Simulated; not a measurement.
With DFT-PBE with PAW potentials, SnTe in the rock salt structure (Fm-3m) relaxes to a = 6.410 Å. Sn has 6 nearest neighbours from 3.20 Å (octahedral); Te has 6 nearest neighbours from 3.20 Å (octahedral). Its formation energy from the elements is -0.29 eV/atom, with no fitted shifts.

It is gapped at this level: 0.05 eV (direct). The valence maximum lies at L and the conduction minimum at L (4 equivalent valleys).

Measured, for comparison: gap (eV) 0.30 [bulk gap, ARPES or transport; 0 K or low temperature; 4 K; as given in Yoichi Ando, Journal of the Physical Society of Japan (2013), arXiv:1304.5693] against 0.05 (no spin–orbit coupling); a (Å) 6.316 [room temperature; as given in Ayanesh Maiti, Ankita Singh, Kartik K. Iyer et al., Applied Physics Letters (2022), arXiv:2109.01420] against 6.410; ΔH_f (eV/atom) -0.31 [room temperature; 298 K; as given in Amanda Wang, Ryan Kingsbury, Matthew McDermott et al., Scientific Reports (2021), doi:10.1038/s41598-021-94550-5] against -0.29. The calculation is for a static lattice.

Symmetry was held in the PBE relaxation. The references are the lowest solids computed at this level, not always the standard phases. Spin–orbit coupling is left out wherever it is not named.

Potentials: the earlier of the program's two PAW sets.
